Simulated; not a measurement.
# AlNH3 (quartet): wB97M-V, B2PLYP, RPA-PBE over a scan of the distance Al1–H4 along a hydrogen transfer, cc-pVDZ, part 2 of 3

Gaussian basis; cc-pVDZ, all electrons in the functionals, frozen cores in the correlation of double hybrids and RPA. The steps go on from the part before.

**10. wB97M-V, 2.281 Å**

in.yaml reads:

```yaml
crystal:
  periodic: [false, false, false]
  atoms:
    - {symbol: Al, position_ang: [-1.072818, 0.000000, 0.000000]}
    - {symbol: H, position_ang: [-1.865742, 1.373384, 0.000000]}
    - {symbol: H, position_ang: [-1.865742, -1.373384, 0.000000]}
    - {symbol: H, position_ang: [1.208182, 0.000000, 0.000000]}
    - {symbol: N, position_ang: [2.248182, 0.000000, 0.000000]}
basis:
  gaussian: {orbitals: cc-pVDZ}
magnetization: {spin_polarized: true, initial_magnetization: 3}
hamiltonian: {xc: {name: wB97M-V}}
output: {orbitals: {seedname: orbitals}}
```

Command:

```sh
$ dft run in.yaml --threads 1 --pin off --events-out ev --progress --plain --max-ram 2393MiB
```

What it wrote, cut to the lines that bear on the results:

```text
Functional definition: wB97M-V
  name "wB97M-V"
  cite "Mardirossian & Head-Gordon, J. Chem. Phys. 144, 214110 (2016) doi:10.1063/1.4952647"
  cite "Becke, J. Chem. Phys. 107, 8554 (1997) doi:10.1063/1.475007"
  cite "Vydrov & Van Voorhis, J. Chem. Phys. 133, 244103 (2010) doi:10.1063/1.3521275"
  # Of w^i u^j: cxij and so on, Table III.
[...]
  gx(w, u) = 1 - cx + cx01*u + cx10*w
[...]
446 factors; integrals over basis functions are off by at most 1.6e-3 eV
156 factors; integrals over basis functions are off by at most 1.5e-5 eV
[...]
mean field -8128.63023046 eV, -298.7216511858 hartree, gradient 2.2e-5 eV, S^2 3.756856; 0 other end points of the search recorded, 0 dependent functions left out
reference -8128.63027471 eV, -298.7216528120 hartree; 13, 10 occupied and 34, 37 virtual orbitals, 446 factors
Total energy: -8128.63027471 eV, -298.7216528120 hartree
```

It took 6 s on 1 thread of Arm Neoverse V2, shared host.

From the report: ⟨S²⟩ of the determinant 3.757 (pure quartet: 3.75).

From 1.586 Å: +5.4 kJ/mol.

**11. B2PLYP, 1.475 Å**

in.yaml reads:

```yaml
crystal:
  periodic: [false, false, false]
  atoms:
    - {symbol: Al, position_ang: [-1.054359, 0.000000, 0.000000]}
    - {symbol: H, position_ang: [-1.847283, 1.373384, 0.000000]}
    - {symbol: H, position_ang: [-1.847283, -1.373384, 0.000000]}
    - {symbol: H, position_ang: [0.420641, 0.000000, 0.000000]}
    - {symbol: N, position_ang: [2.266641, 0.000000, 0.000000]}
basis:
  gaussian: {orbitals: cc-pVDZ}
magnetization: {spin_polarized: true, initial_magnetization: 3}
hamiltonian: {xc: {name: B2PLYP}}
correlation: {electrons: outside_noble_gas}
```

The command is unchanged.

What it wrote, cut to the lines that bear on the results:

```text
Functional definition: B2PLYP
  name "B2PLYP"
  cite "Grimme, J. Chem. Phys. 124, 034108 (2006) doi:10.1063/1.2148954"
  cite "Becke, Phys. Rev. A 38, 3098 (1988) doi:10.1103/PhysRevA.38.3098"
  cite "Lee, Yang & Parr, Phys. Rev. B 37, 785 (1988) doi:10.1103/PhysRevB.37.785"
[...]
444 factors; integrals over basis functions are off by at most 1.8e-3 eV
[...]
mean field -8123.87487853 eV, -298.5468952257 hartree, gradient 3.2e-6 eV, S^2 3.754879; 0 other end points of the search recorded, 0 dependent functions left out
6 core orbitals not correlated: weight in the atoms' cores, before any rotation towards them, 1.000 or more for the frozen orbitals, at most 0.000 for the correlated occupied ones
reference -8123.87502249 eV, -298.5469005161 hartree; 7, 4 occupied and 34, 37 virtual orbitals, 444 factors
second order -5.06831424 eV of doubles, -0.00000000 eV of singles
Total energy: -8125.24346733 eV, -298.5971899366 hartree
```

Run time: 1.6 s. Hardware: 1 thread of Arm Neoverse V2, shared host.

From the report: ⟨S²⟩ of the determinant 3.755 (pure quartet: 3.75).

**12. B2PLYP, 1.586 Å**

in.yaml reads:

```yaml
crystal:
  periodic: [false, false, false]
  atoms:
    - {symbol: Al, position_ang: [-1.056898, 0.000000, 0.000000]}
    - {symbol: H, position_ang: [-1.849822, 1.373384, 0.000000]}
    - {symbol: H, position_ang: [-1.849822, -1.373384, 0.000000]}
    - {symbol: H, position_ang: [0.528950, 0.000000, 0.000000]}
    - {symbol: N, position_ang: [2.264102, 0.000000, 0.000000]}
basis:
  gaussian: {orbitals: cc-pVDZ}
magnetization: {spin_polarized: true, initial_magnetization: 3}
hamiltonian: {xc: {name: B2PLYP}}
correlation: {electrons: outside_noble_gas}
```

The command is unchanged.

What it wrote, cut to the lines that bear on the results:

```text
Functional definition: B2PLYP
  name "B2PLYP"
  cite "Grimme, J. Chem. Phys. 124, 034108 (2006) doi:10.1063/1.2148954"
  cite "Becke, Phys. Rev. A 38, 3098 (1988) doi:10.1103/PhysRevA.38.3098"
  cite "Lee, Yang & Parr, Phys. Rev. B 37, 785 (1988) doi:10.1103/PhysRevB.37.785"
[...]
446 factors; integrals over basis functions are off by at most 2.1e-3 eV
[...]
mean field -8123.89076574 eV, -298.5474790700 hartree, gradient 5.4e-6 eV, S^2 3.757241; 0 other end points of the search recorded, 0 dependent functions left out
6 core orbitals not correlated: weight in the atoms' cores, before any rotation towards them, 1.000 or more for the frozen orbitals, at most 0.000 for the correlated occupied ones
reference -8123.89090950 eV, -298.5474843532 hartree; 7, 4 occupied and 34, 37 virtual orbitals, 446 factors
second order -5.14914400 eV of doubles, -0.00000000 eV of singles
Total energy: -8125.28117839 eV, -298.5985757923 hartree
```

Run time: 1.7 s. Hardware: 1 thread of Arm Neoverse V2, shared host.

From the report: ⟨S²⟩ of the determinant 3.757 (pure quartet: 3.75).

**13. B2PLYP, 1.685 Å**

in.yaml reads:

```yaml
crystal:
  periodic: [false, false, false]
  atoms:
    - {symbol: Al, position_ang: [-1.059169, 0.000000, 0.000000]}
    - {symbol: H, position_ang: [-1.852092, 1.373384, 0.000000]}
    - {symbol: H, position_ang: [-1.852092, -1.373384, 0.000000]}
    - {symbol: H, position_ang: [0.625831, 0.000000, 0.000000]}
    - {symbol: N, position_ang: [2.261831, 0.000000, 0.000000]}
basis:
  gaussian: {orbitals: cc-pVDZ}
magnetization: {spin_polarized: true, initial_magnetization: 3}
hamiltonian: {xc: {name: B2PLYP}}
correlation: {electrons: outside_noble_gas}
```

The command is unchanged.

What it wrote, cut to the lines that bear on the results:

```text
Functional definition: B2PLYP
  name "B2PLYP"
  cite "Grimme, J. Chem. Phys. 124, 034108 (2006) doi:10.1063/1.2148954"
  cite "Becke, Phys. Rev. A 38, 3098 (1988) doi:10.1103/PhysRevA.38.3098"
  cite "Lee, Yang & Parr, Phys. Rev. B 37, 785 (1988) doi:10.1103/PhysRevB.37.785"
[...]
446 factors; integrals over basis functions are off by at most 2.0e-3 eV
[...]
mean field -8123.77496308 eV, -298.5432234008 hartree, gradient 8.7e-6 eV, S^2 3.761935; 0 other end points of the search recorded, 0 dependent functions left out
6 core orbitals not correlated: weight in the atoms' cores, before any rotation towards them, 1.000 or more for the frozen orbitals, at most 0.000 for the correlated occupied ones
reference -8123.77510611 eV, -298.5432286569 hartree; 7, 4 occupied and 34, 37 virtual orbitals, 446 factors
second order -5.24848443 eV of doubles, -0.00000000 eV of singles
Total energy: -8125.19219691 eV, -298.5953057832 hartree
```

It took 1.6 s on 1 thread of Arm Neoverse V2, shared host.

From the report: ⟨S²⟩ of the determinant 3.762 (pure quartet: 3.75).

From 1.586 Å: +8.6 kJ/mol.

**14. B2PLYP, 1.784 Å**

in.yaml reads:

```yaml
crystal:
  periodic: [false, false, false]
  atoms:
    - {symbol: Al, position_ang: [-1.061436, 0.000000, 0.000000]}
    - {symbol: H, position_ang: [-1.854360, 1.373384, 0.000000]}
    - {symbol: H, position_ang: [-1.854360, -1.373384, 0.000000]}
    - {symbol: H, position_ang: [0.722564, 0.000000, 0.000000]}
    - {symbol: N, position_ang: [2.259564, 0.000000, 0.000000]}
basis:
  gaussian: {orbitals: cc-pVDZ}
magnetization: {spin_polarized: true, initial_magnetization: 3}
hamiltonian: {xc: {name: B2PLYP}}
correlation: {electrons: outside_noble_gas}
```

The command is unchanged.

What it wrote, cut to the lines that bear on the results:

```text
Functional definition: B2PLYP
  name "B2PLYP"
  cite "Grimme, J. Chem. Phys. 124, 034108 (2006) doi:10.1063/1.2148954"
  cite "Becke, Phys. Rev. A 38, 3098 (1988) doi:10.1103/PhysRevA.38.3098"
  cite "Lee, Yang & Parr, Phys. Rev. B 37, 785 (1988) doi:10.1103/PhysRevB.37.785"
[...]
448 factors; integrals over basis functions are off by at most 1.7e-3 eV
[...]
mean field -8123.61219252 eV, -298.5372416930 hartree, gradient 2.5e-6 eV, S^2 3.770422; 0 other end points of the search recorded, 0 dependent functions left out
6 core orbitals not correlated: weight in the atoms' cores, before any rotation towards them, 1.000 or more for the frozen orbitals, at most 0.000 for the correlated occupied ones
reference -8123.61233452 eV, -298.5372469116 hartree; 7, 4 occupied and 34, 37 virtual orbitals, 448 factors
second order -5.37149356 eV of doubles, -0.00000000 eV of singles
Total energy: -8125.06263779 eV, -298.5905445734 hartree
```

Wall time 1.6 s (1 thread of Arm Neoverse V2, shared host).

From the report: ⟨S²⟩ of the determinant 3.770 (pure quartet: 3.75).

From 1.586 Å: +21.1 kJ/mol.

**15. B2PLYP, 1.884 Å**

in.yaml reads:

```yaml
crystal:
  periodic: [false, false, false]
  atoms:
    - {symbol: Al, position_ang: [-1.063726, 0.000000, 0.000000]}
    - {symbol: H, position_ang: [-1.856650, 1.373384, 0.000000]}
    - {symbol: H, position_ang: [-1.856650, -1.373384, 0.000000]}
    - {symbol: H, position_ang: [0.820274, 0.000000, 0.000000]}
    - {symbol: N, position_ang: [2.257274, 0.000000, 0.000000]}
basis:
  gaussian: {orbitals: cc-pVDZ}
magnetization: {spin_polarized: true, initial_magnetization: 3}
hamiltonian: {xc: {name: B2PLYP}}
correlation: {electrons: outside_noble_gas}
```

Same command.

What it wrote, cut to the lines that bear on the results:

```text
Functional definition: B2PLYP
  name "B2PLYP"
  cite "Grimme, J. Chem. Phys. 124, 034108 (2006) doi:10.1063/1.2148954"
  cite "Becke, Phys. Rev. A 38, 3098 (1988) doi:10.1103/PhysRevA.38.3098"
  cite "Lee, Yang & Parr, Phys. Rev. B 37, 785 (1988) doi:10.1103/PhysRevB.37.785"
[...]
448 factors; integrals over basis functions are off by at most 1.2e-3 eV
[...]
mean field -8123.47951694 eV, -298.5323659552 hartree, gradient 2.7e-6 eV, S^2 3.780667; 0 other end points of the search recorded, 0 dependent functions left out
6 core orbitals not correlated: weight in the atoms' cores, before any rotation towards them, 1.000 or more for the frozen orbitals, at most 0.000 for the correlated occupied ones
reference -8123.47965822 eV, -298.5323711475 hartree; 7, 4 occupied and 34, 37 virtual orbitals, 448 factors
second order -5.50741855 eV of doubles, -0.00000000 eV of singles
Total energy: -8124.96666123 eV, -298.5870175001 hartree
```

Wall time 1.6 s (1 thread of Arm Neoverse V2, shared host).

From the report: ⟨S²⟩ of the determinant 3.781 (pure quartet: 3.75).

From 1.586 Å: +30.3 kJ/mol.

**16. B2PLYP, 1.983 Å**

in.yaml reads:

```yaml
crystal:
  periodic: [false, false, false]
  atoms:
    - {symbol: Al, position_ang: [-1.065993, 0.000000, 0.000000]}
    - {symbol: H, position_ang: [-1.858917, 1.373384, 0.000000]}
    - {symbol: H, position_ang: [-1.858917, -1.373384, 0.000000]}
    - {symbol: H, position_ang: [0.917007, 0.000000, 0.000000]}
    - {symbol: N, position_ang: [2.255007, 0.000000, 0.000000]}
basis:
  gaussian: {orbitals: cc-pVDZ}
magnetization: {spin_polarized: true, initial_magnetization: 3}
hamiltonian: {xc: {name: B2PLYP}}
correlation: {electrons: outside_noble_gas}
```

The command is unchanged.

What it wrote, cut to the lines that bear on the results:

```text
Functional definition: B2PLYP
  name "B2PLYP"
  cite "Grimme, J. Chem. Phys. 124, 034108 (2006) doi:10.1063/1.2148954"
  cite "Becke, Phys. Rev. A 38, 3098 (1988) doi:10.1103/PhysRevA.38.3098"
  cite "Lee, Yang & Parr, Phys. Rev. B 37, 785 (1988) doi:10.1103/PhysRevB.37.785"
[...]
446 factors; integrals over basis functions are off by at most 1.6e-3 eV
[...]
mean field -8123.45223628 eV, -298.5313634094 hartree, gradient 3.4e-6 eV, S^2 3.783911; 0 other end points of the search recorded, 0 dependent functions left out
6 core orbitals not correlated: weight in the atoms' cores, before any rotation towards them, 1.000 or more for the frozen orbitals, at most 0.000 for the correlated occupied ones
reference -8123.45237751 eV, -298.5313685997 hartree; 7, 4 occupied and 34, 37 virtual orbitals, 446 factors
second order -5.62135480 eV of doubles, -0.00000000 eV of singles
Total energy: -8124.97014331 eV, -298.5871454640 hartree
```

It took 1.6 s on 1 thread of Arm Neoverse V2, shared host.

From the report: ⟨S²⟩ of the determinant 3.784 (pure quartet: 3.75).

From 1.586 Å: +30.0 kJ/mol.

**17. B2PLYP, 2.082 Å**

in.yaml reads:

```yaml
crystal:
  periodic: [false, false, false]
  atoms:
    - {symbol: Al, position_ang: [-1.068260, 0.000000, 0.000000]}
    - {symbol: H, position_ang: [-1.861184, 1.373384, 0.000000]}
    - {symbol: H, position_ang: [-1.861184, -1.373384, 0.000000]}
    - {symbol: H, position_ang: [1.013740, 0.000000, 0.000000]}
    - {symbol: N, position_ang: [2.252740, 0.000000, 0.000000]}
basis:
  gaussian: {orbitals: cc-pVDZ}
magnetization: {spin_polarized: true, initial_magnetization: 3}
hamiltonian: {xc: {name: B2PLYP}}
correlation: {electrons: outside_noble_gas}
```

Same command.

What it wrote, cut to the lines that bear on the results:

```text
Functional definition: B2PLYP
  name "B2PLYP"
  cite "Grimme, J. Chem. Phys. 124, 034108 (2006) doi:10.1063/1.2148954"
  cite "Becke, Phys. Rev. A 38, 3098 (1988) doi:10.1103/PhysRevA.38.3098"
  cite "Lee, Yang & Parr, Phys. Rev. B 37, 785 (1988) doi:10.1103/PhysRevB.37.785"
[...]
446 factors; integrals over basis functions are off by at most 1.4e-3 eV
[...]
mean field -8123.55162159 eV, -298.5350157523 hartree, gradient 1.9e-6 eV, S^2 3.776641; 0 other end points of the search recorded, 0 dependent functions left out
6 core orbitals not correlated: weight in the atoms' cores, before any rotation towards them, 1.000 or more for the frozen orbitals, at most 0.000 for the correlated occupied ones
reference -8123.55176316 eV, -298.5350209551 hartree; 7, 4 occupied and 34, 37 virtual orbitals, 446 factors
second order -5.66181695 eV of doubles, -0.00000000 eV of singles
Total energy: -8125.08045374 eV, -298.5911992976 hartree
```

Run time: 1.7 s. Hardware: 1 thread of Arm Neoverse V2, shared host.

From the report: ⟨S²⟩ of the determinant 3.777 (pure quartet: 3.75).

From 1.586 Å: +19.4 kJ/mol.

**18. B2PLYP, 2.182 Å**

in.yaml reads:

```yaml
crystal:
  periodic: [false, false, false]
  atoms:
    - {symbol: Al, position_ang: [-1.070551, 0.000000, 0.000000]}
    - {symbol: H, position_ang: [-1.863474, 1.373384, 0.000000]}
    - {symbol: H, position_ang: [-1.863474, -1.373384, 0.000000]}
    - {symbol: H, position_ang: [1.111449, 0.000000, 0.000000]}
    - {symbol: N, position_ang: [2.250449, 0.000000, 0.000000]}
basis:
  gaussian: {orbitals: cc-pVDZ}
magnetization: {spin_polarized: true, initial_magnetization: 3}
hamiltonian: {xc: {name: B2PLYP}}
correlation: {electrons: outside_noble_gas}
```

Same command.

What it wrote, cut to the lines that bear on the results:

```text
Functional definition: B2PLYP
  name "B2PLYP"
  cite "Grimme, J. Chem. Phys. 124, 034108 (2006) doi:10.1063/1.2148954"
  cite "Becke, Phys. Rev. A 38, 3098 (1988) doi:10.1103/PhysRevA.38.3098"
  cite "Lee, Yang & Parr, Phys. Rev. B 37, 785 (1988) doi:10.1103/PhysRevB.37.785"
[...]
448 factors; integrals over basis functions are off by at most 1.0e-3 eV
[...]
mean field -8123.71148979 eV, -298.5408908002 hartree, gradient 9.1e-6 eV, S^2 3.767505; 0 other end points of the search recorded, 0 dependent functions left out
6 core orbitals not correlated: weight in the atoms' cores, before any rotation towards them, 1.000 or more for the frozen orbitals, at most 0.000 for the correlated occupied ones
reference -8123.71163171 eV, -298.5408960159 hartree; 7, 4 occupied and 34, 37 virtual orbitals, 448 factors
second order -5.60629417 eV of doubles, -0.00000000 eV of singles
Total energy: -8125.22533114 eV, -298.5965234439 hartree
```

It took 1.6 s on 1 thread of Arm Neoverse V2, shared host.

From the report: ⟨S²⟩ of the determinant 3.768 (pure quartet: 3.75).

From 1.586 Å: +5.4 kJ/mol.

**19. B2PLYP, 2.281 Å**

in.yaml reads:

```yaml
crystal:
  periodic: [false, false, false]
  atoms:
    - {symbol: Al, position_ang: [-1.072818, 0.000000, 0.000000]}
    - {symbol: H, position_ang: [-1.865742, 1.373384, 0.000000]}
    - {symbol: H, position_ang: [-1.865742, -1.373384, 0.000000]}
    - {symbol: H, position_ang: [1.208182, 0.000000, 0.000000]}
    - {symbol: N, position_ang: [2.248182, 0.000000, 0.000000]}
basis:
  gaussian: {orbitals: cc-pVDZ}
magnetization: {spin_polarized: true, initial_magnetization: 3}
hamiltonian: {xc: {name: B2PLYP}}
correlation: {electrons: outside_noble_gas}
```

The command is unchanged.

What it wrote, cut to the lines that bear on the results:

```text
Functional definition: B2PLYP
  name "B2PLYP"
  cite "Grimme, J. Chem. Phys. 124, 034108 (2006) doi:10.1063/1.2148954"
  cite "Becke, Phys. Rev. A 38, 3098 (1988) doi:10.1103/PhysRevA.38.3098"
  cite "Lee, Yang & Parr, Phys. Rev. B 37, 785 (1988) doi:10.1103/PhysRevB.37.785"
[...]
446 factors; integrals over basis functions are off by at most 1.6e-3 eV
[...]
mean field -8123.77301823 eV, -298.5431519288 hartree, gradient 3.5e-6 eV, S^2 3.762254; 0 other end points of the search recorded, 0 dependent functions left out
6 core orbitals not correlated: weight in the atoms' cores, before any rotation towards them, 1.000 or more for the frozen orbitals, at most 0.000 for the correlated occupied ones
reference -8123.77316043 eV, -298.5431571544 hartree; 7, 4 occupied and 34, 37 virtual orbitals, 446 factors
second order -5.49521060 eV of doubles, -0.00000000 eV of singles
Total energy: -8125.25686729 eV, -298.5976823759 hartree
```

Wall time 1.5 s (1 thread of Arm Neoverse V2, shared host).

From the report: ⟨S²⟩ of the determinant 3.762 (pure quartet: 3.75).

From 1.586 Å: +2.3 kJ/mol.

**20. RPA-PBE, 1.475 Å**

in.yaml reads:

```yaml
crystal:
  periodic: [false, false, false]
  atoms:
    - {symbol: Al, position_ang: [-1.054359, 0.000000, 0.000000]}
    - {symbol: H, position_ang: [-1.847283, 1.373384, 0.000000]}
    - {symbol: H, position_ang: [-1.847283, -1.373384, 0.000000]}
    - {symbol: H, position_ang: [0.420641, 0.000000, 0.000000]}
    - {symbol: N, position_ang: [2.266641, 0.000000, 0.000000]}
basis:
  gaussian: {orbitals: cc-pVDZ}
magnetization: {spin_polarized: true, initial_magnetization: 3}
hamiltonian: {xc: {name: PBE}}
correlation: {method: rpa, electrons: outside_noble_gas}
```

Same command.

What it wrote, cut to the lines that bear on the results:

```text
Functional definition: PBE
  name "PBE"
  cite "Perdew, Burke & Ernzerhof, Phys. Rev. Lett. 77, 3865 (1996) doi:10.1103/PhysRevLett.77.3865"
  parent pbe
[...]
444 factors; integrals over basis functions are off by at most 1.8e-3 eV
[...]
mean field -8123.84338336 eV, -298.5457377998 hartree, gradient 5.8e-6 eV, S^2 3.752511; 0 other end points of the search recorded, 0 dependent functions left out
6 core orbitals not correlated: weight in the atoms' cores, before any rotation towards them, 1.000 or more for the frozen orbitals, at most 0.000 for the correlated occupied ones
reference -8108.38117913 eV, -297.9775122749 hartree; 7, 4 occupied and 34, 37 virtual orbitals, 444 factors
Total energy: -8117.59728396 eV, -298.3161978806 hartree
```

Run time: 1.2 s. Hardware: 1 thread of Arm Neoverse V2, shared host.

From the report: ⟨S²⟩ of the determinant 3.753 (pure quartet: 3.75).

**21. RPA-PBE, 1.586 Å**

in.yaml reads:

```yaml
crystal:
  periodic: [false, false, false]
  atoms:
    - {symbol: Al, position_ang: [-1.056898, 0.000000, 0.000000]}
    - {symbol: H, position_ang: [-1.849822, 1.373384, 0.000000]}
    - {symbol: H, position_ang: [-1.849822, -1.373384, 0.000000]}
    - {symbol: H, position_ang: [0.528950, 0.000000, 0.000000]}
    - {symbol: N, position_ang: [2.264102, 0.000000, 0.000000]}
basis:
  gaussian: {orbitals: cc-pVDZ}
magnetization: {spin_polarized: true, initial_magnetization: 3}
hamiltonian: {xc: {name: PBE}}
correlation: {method: rpa, electrons: outside_noble_gas}
```

The command is unchanged.

What it wrote, cut to the lines that bear on the results:

```text
Functional definition: PBE
  name "PBE"
  cite "Perdew, Burke & Ernzerhof, Phys. Rev. Lett. 77, 3865 (1996) doi:10.1103/PhysRevLett.77.3865"
  parent pbe
[...]
446 factors; integrals over basis functions are off by at most 2.1e-3 eV
[...]
mean field -8123.97702314 eV, -298.5506489711 hartree, gradient 6.2e-6 eV, S^2 3.753434; 0 other end points of the search recorded, 0 dependent functions left out
6 core orbitals not correlated: weight in the atoms' cores, before any rotation towards them, 1.000 or more for the frozen orbitals, at most 0.000 for the correlated occupied ones
reference -8108.26261875 eV, -297.9731552611 hartree; 7, 4 occupied and 34, 37 virtual orbitals, 446 factors
Total energy: -8117.60900838 eV, -298.3166287451 hartree
```

It took 1.2 s on 1 thread of Arm Neoverse V2, shared host.

From the report: ⟨S²⟩ of the determinant 3.753 (pure quartet: 3.75).

**22. RPA-PBE, 1.685 Å**

in.yaml reads:

```yaml
crystal:
  periodic: [false, false, false]
  atoms:
    - {symbol: Al, position_ang: [-1.059169, 0.000000, 0.000000]}
    - {symbol: H, position_ang: [-1.852092, 1.373384, 0.000000]}
    - {symbol: H, position_ang: [-1.852092, -1.373384, 0.000000]}
    - {symbol: H, position_ang: [0.625831, 0.000000, 0.000000]}
    - {symbol: N, position_ang: [2.261831, 0.000000, 0.000000]}
basis:
  gaussian: {orbitals: cc-pVDZ}
magnetization: {spin_polarized: true, initial_magnetization: 3}
hamiltonian: {xc: {name: PBE}}
correlation: {method: rpa, electrons: outside_noble_gas}
```

The command is unchanged.

What it wrote, cut to the lines that bear on the results:

```text
Functional definition: PBE
  name "PBE"
  cite "Perdew, Burke & Ernzerhof, Phys. Rev. Lett. 77, 3865 (1996) doi:10.1103/PhysRevLett.77.3865"
  parent pbe
[...]
446 factors; integrals over basis functions are off by at most 2.0e-3 eV
[...]
mean field -8123.99110509 eV, -298.5511664732 hartree, gradient 8.5e-6 eV, S^2 3.754841; 1 other end points of the search recorded, 0 dependent functions left out
6 core orbitals not correlated: weight in the atoms' cores, before any rotation towards them, 1.000 or more for the frozen orbitals, at most 0.000 for the correlated occupied ones
reference -8108.00742630 eV, -297.9637771116 hartree; 7, 4 occupied and 34, 37 virtual orbitals, 446 factors
Total energy: -8117.50326267 eV, -298.3127426618 hartree
```

Run time: 1.6 s. Hardware: 1 thread of Arm Neoverse V2, shared host.

From the report: ⟨S²⟩ of the determinant 3.755 (pure quartet: 3.75).

From 1.586 Å: +10.2 kJ/mol.

[end of part 2 of 3]
